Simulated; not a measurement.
**C₃H₄N₂: geometry**

The task, for C₃H₄N₂: geometry.

Method: the levels named in each step.

**The experiment to reproduce.**

From NIST CCCBDB Release 22 (SRD 101), experimental dipoles, for the gas of C3H4N2: dipole moment 3.667 D.

The results are compared with them further down.

### 1 The starting structure

Bond lengths: C1–C2 1.387 Å, C2–N3 1.381 Å, N3–C4 1.372 Å, C1–N5 1.377 Å, C4–N5 1.322 Å, C1–H6 1.098 Å, C2–H7 1.095 Å, N3–H8 1.021 Å, C4–H9 1.098 Å. Angles: C1–C2–N3 104.9°, C1–C2–H7 132.9°, N3–C2–H7 122.3°, C2–C1–N5 110.7°, C2–C1–H6 127.6°, N5–C1–H6 121.7°, C2–N3–C4 107.3°, C2–N3–H8 126.0°, C4–N3–H8 126.7°, N3–C4–N5 111.6°, N3–C4–H9 122.2°, N5–C4–H9 126.2°, C1–N5–C4 105.4°.

Structure file:

```xyz
9

C    -0.8951   -0.7526    0.0294
C    -0.9865    0.6045   -0.2405
N     0.3117    1.0698   -0.1637
C     1.1130   -0.0016    0.1423
N     0.4116   -1.1160    0.2651
H    -1.7122   -1.4845    0.0645
H    -1.8303    1.2623   -0.4730
H     0.6126    2.0341   -0.3088
H     2.2002    0.0963    0.2623
```

### 2 Relaxation, B2PLYP/def2-TZVPP

Input file input.yaml:

```yaml
crystal:
  periodic: [false, false, false]
  atoms:
    - { symbol: C, position_ang: [-0.89505715, -0.75264411, 0.0294362] }
    - { symbol: C, position_ang: [-0.9865489, 0.60447812, -0.24045407] }
    - { symbol: "N", position_ang: [0.31166894, 1.0697735, -0.1636848] }
    - { symbol: C, position_ang: [1.11299432, -0.00162447, 0.14234771] }
    - { symbol: "N", position_ang: [0.41157732, -1.11602392, 0.26509379] }
    - { symbol: H, position_ang: [-1.71223273, -1.48449689, 0.06451978] }
    - { symbol: H, position_ang: [-1.83029603, 1.26228785, -0.47303905] }
    - { symbol: H, position_ang: [0.61263179, 2.03409224, -0.30876838] }
    - { symbol: H, position_ang: [2.20023244, 0.09629768, 0.26229882] }
basis:
  gaussian: { orbitals: def2-TZVPP }
hamiltonian:
  xc: { name: B2PLYP }
relax:
  f_tol: 0.002
  max_steps: 150
```

Started as:

```sh
dft run input.yaml --threads 4 --pin off --max-ram 10240MiB --backend cpu --events-out ev --progress --plain --runs-dir out
```

Standard output:

```text
Warning: RAYON_NUM_THREADS=4 ignored (pool sized by the plan → 4); use --threads N
The last accepted step is kept in <dir> (removed where the run ends without a failure and the disk answers)
Engine: dft, x86_64-unknown-linux-gnu
Functional definition: B2PLYP
  parameter a = 0.53
  parameter c = 0.27
  exchange = (1 - a)*b88_x + a*exact_x
  correlation = (1 - c)*lyp_c + c*(mp2_os + mp2_ss)
1440 factors; integrals over basis functions are off by at most 2.6e-4 eV
mean field evaluation 1: about -6139.8134 eV, gradient 4.7e1 eV
mean field evaluation 2: about -6140.1849 eV, gradient 4.7e1 eV
mean field evaluation 4: about -6145.0322 eV, gradient 6.8e0 eV
mean field evaluation 8: about -6145.1431 eV, gradient 7.0e-1 eV
mean field evaluation 16: about -6145.1443 eV, gradient 3.3e-4 eV
mean field -6145.14426212 eV, -225.8298863046 hartree, gradient 5.4e-6 eV, S^2 0.000000; 0 other end points of the search recorded, 0 dependent functions left out
5 core orbitals not correlated: weight in the atoms' cores, before any rotation towards them, 1.000 or more for the frozen orbitals, at most 0.000 for the correlated occupied ones
reference -6145.14440750 eV, -225.8298916470 hartree; 13, 13 occupied and 193, 193 virtual orbitals, 1440 factors
second order -29.29374778 eV of doubles, -0.00000000 eV of singles
the calculation of the forces begins
relax step   1: F+E_penalty+E_count = -6153.05357402 eV  Δ(F+E_penalty+E_count) = +0.000e0 eV  max|allowed force component| = 7.710e-1 eV/Å  Δτ_max = 0.0000 Å  (48 SCF iters, accepted)
these checks for a lower state are left out or cut short: starts, cluster_reference, orbital_swaps, neighbouring_geometries, increment
1440 factors; integrals over basis functions are off by at most 2.5e-4 eV
mean field evaluation 32: about -6145.2191 eV, gradient 2.8e-6 eV
mean field -6145.21914714 eV, -225.8326382783 hartree, gradient 2.8e-6 eV, S^2 0.000000; 0 other end points of the search recorded, 0 dependent functions left out
5 core orbitals not correlated: weight in the atoms' cores, before any rotation towards them, 1.000 or more for the frozen orbitals, at most 0.000 for the correlated occupied ones
reference -6145.21929171 eV, -225.8326435912 hartree; 13, 13 occupied and 193, 193 virtual orbitals, 1440 factors
second order -29.17358537 eV of doubles, -0.00000000 eV of singles
the calculation of the forces begins
relax step   2: F+E_penalty+E_count = -6153.09601519 eV  Δ(F+E_penalty+E_count) = -4.244e-2 eV  max|allowed force component| = 2.004e-1 eV/Å  Δτ_max = 0.0232 Å  (51 SCF iters, accepted)
these checks for a lower state are left out or cut short: starts, cluster_reference, orbital_swaps, neighbouring_geometries, increment
1440 factors; integrals over basis functions are off by at most 2.4e-4 eV
mean field -6145.23617640 eV, -225.8332640919 hartree, gradient 2.8e-6 eV, S^2 0.000000; 0 other end points of the search recorded, 0 dependent functions left out
5 core orbitals not correlated: weight in the atoms' cores, before any rotation towards them, 1.000 or more for the frozen orbitals, at most 0.000 for the correlated occupied ones
reference -6145.23632067 eV, -225.8332693939 hartree; 13, 13 occupied and 193, 193 virtual orbitals, 1440 factors
second order -29.12382909 eV of doubles, -0.00000000 eV of singles
the calculation of the forces begins
relax step   3: F+E_penalty+E_count = -6153.09961025 eV  Δ(F+E_penalty+E_count) = -3.595e-3 eV  max|allowed force component| = 3.728e-2 eV/Å  Δτ_max = 0.0082 Å  (52 SCF iters, accepted)
these checks for a lower state are left out or cut short: starts, cluster_reference, orbital_swaps, neighbouring_geometries, increment
1440 factors; integrals over basis functions are off by at most 2.4e-4 eV
mean field -6145.23607831 eV, -225.8332604872 hartree, gradient 2.2e-6 eV, S^2 0.000000; 0 other end points of the search recorded, 0 dependent functions left out
5 core orbitals not correlated: weight in the atoms' cores, before any rotation towards them, 1.000 or more for the frozen orbitals, at most 0.000 for the correlated occupied ones
reference -6145.23622258 eV, -225.8332657892 hartree; 13, 13 occupied and 193, 193 virtual orbitals, 1440 factors
second order -29.12432316 eV of doubles, -0.00000000 eV of singles
the calculation of the forces begins
relax step   4: F+E_penalty+E_count = -6153.09964556 eV  Δ(F+E_penalty+E_count) = -3.531e-5 eV  max|allowed force component| = 1.989e-2 eV/Å  Δτ_max = 0.0007 Å  (36 SCF iters, accepted)
these checks for a lower state are left out or cut short: starts, cluster_reference, orbital_swaps, neighbouring_geometries, increment
1440 factors; integrals over basis functions are off by at most 2.4e-4 eV
mean field -6145.23607449 eV, -225.8332603468 hartree, gradient 1.9e-6 eV, S^2 0.000000; 0 other end points of the search recorded, 0 dependent functions left out
5 core orbitals not correlated: weight in the atoms' cores, before any rotation towards them, 1.000 or more for the frozen orbitals, at most 0.000 for the correlated occupied ones
reference -6145.23621875 eV, -225.8332656483 hartree; 13, 13 occupied and 193, 193 virtual orbitals, 1440 factors
second order -29.12438575 eV of doubles, -0.00000000 eV of singles
the calculation of the forces begins
relax step   5: F+E_penalty+E_count = -6153.09965864 eV  Δ(F+E_penalty+E_count) = -1.308e-5 eV  max|allowed force component| = 4.936e-3 eV/Å  Δτ_max = 0.0010 Å  (37 SCF iters, accepted)
these checks for a lower state are left out or cut short: starts, cluster_reference, orbital_swaps, neighbouring_geometries, increment
1440 factors; integrals over basis functions are off by at most 2.4e-4 eV
mean field evaluation 64: about -6145.2360 eV, gradient 2.7e-6 eV
mean field -6145.23603472 eV, -225.8332588853 hartree, gradient 1.7e-6 eV, S^2 0.000000; 0 other end points of the search recorded, 0 dependent functions left out
5 core orbitals not correlated: weight in the atoms' cores, before any rotation towards them, 1.000 or more for the frozen orbitals, at most 0.000 for the correlated occupied ones
reference -6145.23617898 eV, -225.8332641870 hartree; 13, 13 occupied and 193, 193 virtual orbitals, 1440 factors
second order -29.12454111 eV of doubles, -0.00000000 eV of singles
the calculation of the forces begins
relax step   6: F+E_penalty+E_count = -6153.09966082 eV  Δ(F+E_penalty+E_count) = -2.177e-6 eV  max|allowed force component| = 1.445e-3 eV/Å  Δτ_max = 0.0005 Å  (35 SCF iters, accepted)
1440 factors; integrals over basis functions are off by at most 2.4e-4 eV
mean field -6145.23603472 eV, -225.8332588853 hartree, gradient 1.7e-6 eV, S^2 0.000000; 1 other end points of the search recorded, 0 dependent functions left out
5 core orbitals not correlated: weight in the atoms' cores, before any rotation towards them, 1.000 or more for the frozen orbitals, at most 0.000 for the correlated occupied ones
reference -6145.23617898 eV, -225.8332641870 hartree; 13, 13 occupied and 193, 193 virtual orbitals, 1440 factors
second order -29.12454111 eV of doubles, -0.00000000 eV of singles
the calculation of the forces begins
Total energy: -6153.09980508 eV, -226.1222471160 hartree
Atom 0 at    -0.894973    -0.740984     0.027169 Å, force    -0.000454     0.000381     0.001129 eV/Å
Atom 1 at    -0.982245     0.599160    -0.238859 Å, force    -0.000777    -0.000706    -0.000979 eV/Å
Atom 2 at     0.309622     1.064994    -0.162989 Å, force     0.000105     0.001445     0.000385 eV/Å
Atom 3 at     1.106311     0.002790     0.140693 Å, force     0.000519    -0.001003     0.000168 eV/Å
Atom 4 at     0.410531    -1.103877     0.262661 Å, force    -0.000446     0.000051    -0.000882 eV/Å
Atom 5 at    -1.692930    -1.460757     0.062462 Å, force     0.000781     0.000004     0.000140 eV/Å
Atom 6 at    -1.811352     1.242256    -0.466815 Å, force     0.000436    -0.000161    -0.000080 eV/Å
Atom 7 at     0.608325     2.012644    -0.305282 Å, force     0.000337    -0.000341     0.000215 eV/Å
Atom 8 at     2.171682     0.095916     0.258710 Å, force    -0.000502     0.000331    -0.000096 eV/Å
Dipole moment:    -0.008990     0.769335    -0.147553 e Å
```

Run time: 2.4 min. Hardware: 4 threads of Intel Xeon at 2.50GHz (Skylake/Cascade Lake), shared host; peak memory 0.75 GiB.

The steps of the relaxation:

```
step  E - E(step 1) (eV)  largest force component (eV/Å)
   1              0.0000                          0.7710
   2             -0.0424                          0.2004
   3             -0.0460                          0.0373
   4             -0.0461                          0.0199
   5             -0.0461                          0.0049
   6             -0.0461                          0.0014
```

Step 1 is the start.

Before: Bond lengths: C1–C2 1.387 Å, C2–N3 1.381 Å, N3–C4 1.372 Å, C1–N5 1.377 Å, C4–N5 1.322 Å, C1–H6 1.098 Å, C2–H7 1.095 Å, N3–H8 1.021 Å, C4–H9 1.098 Å. Angles: C1–C2–N3 104.9°, C1–C2–H7 132.9°, N3–C2–H7 122.3°, C2–C1–N5 110.7°, C2–C1–H6 127.6°, N5–C1–H6 121.7°, C2–N3–C4 107.3°, C2–N3–H8 126.0°, C4–N3–H8 126.7°, N3–C4–N5 111.6°, N3–C4–H9 122.2°, N5–C4–H9 126.2°, C1–N5–C4 105.4°.

After: Bond lengths: C1–C2 1.369 Å, C2–N3 1.375 Å, N3–C4 1.362 Å, C1–N5 1.375 Å, C4–N5 1.313 Å, C1–H6 1.075 Å, C2–H7 1.074 Å, N3–H8 1.004 Å, C4–H9 1.076 Å. Angles: C1–C2–N3 105.1°, C1–C2–H7 132.6°, N3–C2–H7 122.3°, C2–C1–N5 110.6°, C2–C1–H6 127.9°, N5–C1–H6 121.5°, C2–N3–C4 107.3°, C2–N3–H8 126.3°, C4–N3–H8 126.4°, N3–C4–N5 111.6°, N3–C4–H9 122.4°, N5–C4–H9 126.0°, C1–N5–C4 105.4°.

### 3 Geometries side by side

```
            level  C1–C2 (Å)  C1–N5 (Å)  C2–N3 (Å)  rotational constants (MHz)  dipole (D)  CPU time
B2PLYP/def2-TZVPP     1.3691     1.3753     1.3754      9786.6, 9437.1, 4804.3        3.76   8.6 min
```

Constants are for the commonest isotopes at the equilibrium geometry; times are CPU times of the relaxations.

### 4 Outcome

```
                  quantity    value
C1–C2 at B2PLYP/def2-TZVPP  1.369 Å
C1–N5 at B2PLYP/def2-TZVPP  1.375 Å
C2–N3 at B2PLYP/def2-TZVPP  1.375 Å
```

**Reading.** Against the measured dipole moment of C3H4N2, 3.667 D (NIST CCCBDB Release 22 (SRD 101), experimental dipoles), the calculated 3.76 D is off by +2.6 %. That is B2PLYP/def2-TZVPP.
